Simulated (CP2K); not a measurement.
# r2SCAN/def2-SVP run of C5H6 (2-methyl-1-buten-3-yne)

What is the energy change on altering one bond length of C5H6 (2-methyl-1-buten-3-yne) at r2SCAN/def2-SVP? 

The calculation is run with CP2K 2026.2.

**Experimental background.**

From NIST CCCBDB, for the gas: dipole moment 0.51 D.

The runs below are set against these values where they give the same quantity.

**1. The molecule**

C5H6: 11 atoms, total charge 0, spin state singlet. As SMILES, `C#CC(=C)C`. Geometry: relaxed at PBE0-D4/def2-TZVP.

Bond lengths: C1–C2 1.203 Å, C2–C3 1.426 Å, C3–C4 1.335 Å, C3–C5 1.500 Å, C1–H6 1.064 Å, C4–H7 1.084 Å, C4–H8 1.082 Å, C5–H9 1.093 Å, C5–H10 1.093 Å, C5–H11 1.090 Å. Some angles: C1–C2–C3 177.6°, C2–C3–C4 120.8°, C2–C3–C5 116.1°, C4–C3–C5 123.1°, C2–C1–H6 179.2°, C3–C4–H7 120.7°, C3–C4–H8 121.4°, C3–C5–H9 110.6°, C3–C5–H10 110.6°, C3–C5–H11 110.8°.

**2. A single-point energy at r2SCAN/def2-SVP**

mol.inp reads:

```
&GLOBAL
    PROJECT_NAME mol
    RUN_TYPE ENERGY
    PRINT_LEVEL MEDIUM
&END
&FORCE_EVAL
    METHOD QS
    &DFT
        BASIS_SET_FILE_NAME ./def2_svp.basis
        POTENTIAL_FILE_NAME POTENTIAL
        &QS
            METHOD GAPW
            EPS_DEFAULT 1.0E-10
        &END
        &MGRID
            CUTOFF 280
            REL_CUTOFF 50
            NGRIDS 4
        &END
        &POISSON
            PERIODIC NONE
            POISSON_SOLVER MULTIPOLE
        &END
        &SCF
            SCF_GUESS ATOMIC
            EPS_SCF 1.0E-06
            MAX_SCF 40
            &OT
                MINIMIZER DIIS
                PRECONDITIONER FULL_SINGLE_INVERSE
            &END
            &OUTER_SCF
                EPS_SCF 1.0E-06
                MAX_SCF 10
            &END
        &END
        &XC
            &XC_FUNCTIONAL
                &MGGA_X_R2SCAN
                &END
                &MGGA_C_R2SCAN
                &END
            &END
        &END
        &PRINT
            &MOMENTS
                PERIODIC F
                REFERENCE COM
                MAX_MOMENT 1
            &END
            &MO_CUBES
                NLUMO 3
                NHOMO -1
                WRITE_CUBE F
            &END
            &LOWDIN ON
            &END
            &HIRSHFELD OFF
            &END
        &END
    &END
    &SUBSYS
        &CELL
            ABC 10.7 11.7 9.5
            PERIODIC NONE
        &END
        &COORD
            C     -1.345100     1.765600     1.023600
            C     -0.786700     0.836000     0.502900
            C     -0.073000    -0.237900    -0.105500
            C     -0.718400    -1.309500    -0.570900
            C      1.416500    -0.080200    -0.182900
            H     -1.852900     2.580700     1.482100
            H     -0.174900    -2.125300    -1.033200
            H     -1.795300    -1.393800    -0.500600
            H      1.842600     0.040200     0.816500
            H      1.678700     0.815000    -0.752400
            H      1.874100    -0.947800    -0.659100
        &END
        &TOPOLOGY
            &CENTER_COORDINATES
            &END
        &END
        &KIND C
            BASIS_SET def2-SVP
            POTENTIAL ALL
            LEBEDEV_GRID 194
            RADIAL_GRID 100
        &END
        &KIND H
            BASIS_SET def2-SVP
            POTENTIAL ALL
            LEBEDEV_GRID 194
            RADIAL_GRID 100
        &END
    &END
&END
```

Run with:

```console
$ OMP_NUM_THREADS=1 cp2k.psmp -i mol.inp -o mol.out
```

Standard output:

```text
CP2K| version string:                                       CP2K version 2026.2
[...]
 GLOBAL| Method name                                                        CP2K
[...]
 GLOBAL| Run type                                                         ENERGY
[...]
 DFT| Spin restricted Kohn-Sham (RKS) calculation                            RKS
 DFT| Multiplicity                                                             1
[...]
 DFT| Charge                                                                   0
[...]
 FUNCTIONAL| MGGA_X_R2SCAN:
[...]
 FUNCTIONAL| MGGA_C_R2SCAN:
[...]
 QS| Method:                                                                GAPW
[...]
 QS| Density cutoff [a.u.]:                                                140.0
[...]
 QS| Relative density cutoff [a.u.]:                                        25.0
[...]
                             - Atoms:                                         11
[...]
                             - Spherical basis functions:                    100
[...]
 Number of electrons:                                                         36
[...]
     1 OT DIIS     0.80E-01    1.6     0.40782780      -180.1993778835 -1.80E+02
[...]
    11 OT DIIS     0.80E-01    1.7     0.00000058      -193.7804867228 -4.61E-11
  *** SCF run converged in    11 steps ***
[...]
  Overlap energy of the core charge distribution:               0.00007593153046
  Self energy of the core charge distribution:               -154.02657684847242
  Core Hamiltonian energy:                                    -33.66987851062139
  Hartree energy:                                              63.07782167829755
  Exchange-correlation energy:                                -11.94835117703270
[...]
                     Mulliken Population Analysis
 #  Atom  Element  Kind  Atomic population                           Net charge
       1     C        1          6.429028                             -0.429028
       2     C        1          5.634887                              0.365113
       3     C        1          6.235373                             -0.235373
       4     C        1          6.021684                             -0.021684
       5     C        1          5.944776                              0.055224
       6     H        2          0.959530                              0.040470
       7     H        2          0.960843                              0.039157
       8     H        2          0.954968                              0.045032
       9     H        2          0.945121                              0.054879
      10     H        2          0.945097                              0.054903
      11     H        2          0.968694                              0.031306
 # Total charge                             36.000000                 -0.000000
[...]
  Dipole moment [Debye]
    X=  0.5164756E+00 Y= -0.1224517E+00 Z= -0.1169074E+00  Total=      0.5435152
[...]
 HOMO - LUMO gap [eV] :    4.692100
 ENERGY| Total FORCE_EVAL ( QS ) energy [hartree]           -193.780486722815908
[...]
```

Run time: 2.6 min. Hardware: 1 thread of Arm Neoverse V1, shared host; peak memory 0.64 GiB.

**3. The distorted shape, same level**

molecule.xyz reads:

```xyz
11

C     -1.701933     2.302525     1.327786
C     -1.143533     1.372925     0.807086
C     -0.073000    -0.237900    -0.105500
C     -0.718400    -1.309500    -0.570900
C      1.416500    -0.080200    -0.182900
H     -2.209733     3.117625     1.786286
H     -0.174900    -2.125300    -1.033200
H     -1.795300    -1.393800    -0.500600
H      1.842600     0.040200     0.816500
H      1.678700     0.815000    -0.752400
H      1.874100    -0.947800    -0.659100
```

job.inp reads:

```
&GLOBAL
    PROJECT_NAME job
    RUN_TYPE ENERGY
    PRINT_LEVEL MEDIUM
&END GLOBAL

&FORCE_EVAL
    METHOD Quickstep
    &DFT
        BASIS_SET_FILE_NAME ./def2_svp.basis
        POTENTIAL_FILE_NAME POTENTIAL
        # Quickstep
        &QS
            METHOD GAPW
            EPS_DEFAULT 1.0E-10
        &END QS
        # plane-wave cutoff in Ry
        &MGRID
            CUTOFF 280
            REL_CUTOFF 50
            NGRIDS 4
        &END MGRID
        # no periodic images
        &POISSON
            PERIODIC NONE
            POISSON_SOLVER MULTIPOLE
        &END POISSON
        # SCF settings
        &SCF
            SCF_GUESS ATOMIC
            EPS_SCF 1.0E-07
            MAX_SCF 80
            ADDED_MOS 10
            &DIAGONALIZATION
                ALGORITHM STANDARD
            &END DIAGONALIZATION
            &MIXING
                METHOD DIRECT_P_MIXING
                ALPHA 0.4
            &END MIXING
        &END SCF
        &XC
            &XC_FUNCTIONAL
                &MGGA_X_R2SCAN
                &END MGGA_X_R2SCAN
                &MGGA_C_R2SCAN
                &END MGGA_C_R2SCAN
            &END XC_FUNCTIONAL
        &END XC
        # extra output
        &PRINT
            &MOMENTS
                PERIODIC F
                REFERENCE COM
                MAX_MOMENT 1
            &END MOMENTS
            &MO ON
                ENERGIES T
                OCCUPATION_NUMBERS T
                NDIGITS 6
                &EACH
                    QS_SCF 0
                &END EACH
                ADD_LAST NUMERIC
            &END MO
            &LOWDIN ON
            &END LOWDIN
            &HIRSHFELD OFF
            &END HIRSHFELD
            &MO_MOLDEN ON
                NDIGITS 8
            &END MO_MOLDEN
        &END PRINT
    &END DFT
    # atoms, cell and kinds
    &SUBSYS
        # box in angstrom
        &CELL
            ABC 11.1 12.2 9.8
            PERIODIC NONE
        &END CELL
        &TOPOLOGY
            COORD_FILE_NAME molecule.xyz
            COORD_FILE_FORMAT XYZ
            &CENTER_COORDINATES
            &END CENTER_COORDINATES
        &END TOPOLOGY
        &KIND C
            BASIS_SET def2-SVP
            POTENTIAL ALL
            LEBEDEV_GRID 194
            RADIAL_GRID 100
        &END KIND
        &KIND H
            BASIS_SET def2-SVP
            POTENTIAL ALL
            LEBEDEV_GRID 194
            RADIAL_GRID 100
        &END KIND
    &END SUBSYS
&END FORCE_EVAL
```

Run with:

```console
$ OMP_NUM_THREADS=1 cp2k.psmp -i job.inp > job.out 2>&1
```

Standard output, cut to the lines that bear on the results:

```text
CP2K| version string:                                       CP2K version 2026.2
[...]
 GLOBAL| Method name                                                        CP2K
[...]
 GLOBAL| Run type                                                         ENERGY
[...]
 DFT| Spin restricted Kohn-Sham (RKS) calculation                            RKS
 DFT| Multiplicity                                                             1
[...]
 DFT| Charge                                                                   0
[...]
 FUNCTIONAL| MGGA_X_R2SCAN:
[...]
 FUNCTIONAL| MGGA_C_R2SCAN:
[...]
 QS| Method:                                                                GAPW
[...]
 QS| Density cutoff [a.u.]:                                                140.0
[...]
 QS| Relative density cutoff [a.u.]:                                        25.0
[...]
                             - Atoms:                                         11
[...]
                             - Spherical basis functions:                    100
[...]
 Number of electrons:                                                         36
[...]
     1 P_Mix/Diag. 0.40E+00    1.8     0.52852820      -194.1841162766 -1.94E+02
[...]
    19 DIIS/Diag.  0.48E-07    1.9     0.00000003      -193.6674434324  2.70E-12
  *** SCF run converged in    19 steps ***
[...]
  Overlap energy of the core charge distribution:               0.00007530081116
  Self energy of the core charge distribution:               -154.02657684847242
  Core Hamiltonian energy:                                    -34.18496966847526
  Hartree energy:                                              63.59572680470147
  Exchange-correlation energy:                                -11.75255188799655
[...]
                     Mulliken Population Analysis
 #  Atom  Element  Kind  Atomic population                           Net charge
       1     C        1          6.349197                             -0.349197
       2     C        1          5.871013                              0.128987
       3     C        1          6.118142                             -0.118142
       4     C        1          6.057611                             -0.057611
       5     C        1          5.985335                              0.014665
[...]
  Dipole moment [Debye]
    X=  0.1443758E+01 Y= -0.1400111E+01 Z= -0.8508341E+00  Total=      2.1837276
 ENERGY| Total FORCE_EVAL ( QS ) energy [hartree]           -193.667443432374569
[...]
```

Wall time 38 s (1 thread of Arm Neoverse V1, shared host); peak memory 0.74 GiB.

**4. Summary of results**

Level: r2SCAN/def2-SVP.

| quantity | value |
| --- | --- |
| first shape: total energy | -193.78049 Eh |
| first shape: dipole moment | 0.54 D |
| first shape: HOMO energy | -6.06 eV |
| first shape: LUMO energy | -1.37 eV |
| first shape: HOMO–LUMO gap | 4.69 eV |
| distorted shape: total energy | -193.66744 Eh |
| distorted shape: dipole moment | 2.18 D |
| distorted shape: HOMO energy | -6.57 eV |
| distorted shape: LUMO energy | -2.25 eV |
| distorted shape: HOMO–LUMO gap | 4.32 eV |
| energy change with the C2–C3 bond stretched from 1.426 to 2.139 Å | 3.076 eV |

With the C2–C3 bond stretched from 1.426 to 2.139 Å the energy rises by 3.08 eV (297 kJ/mol). The first shape isn't relaxed at this level, so the change isn't measured from a minimum. The measured dipole moment is 0.51 D (NIST CCCBDB); the computed value is 0.03 D (7 %) too high.
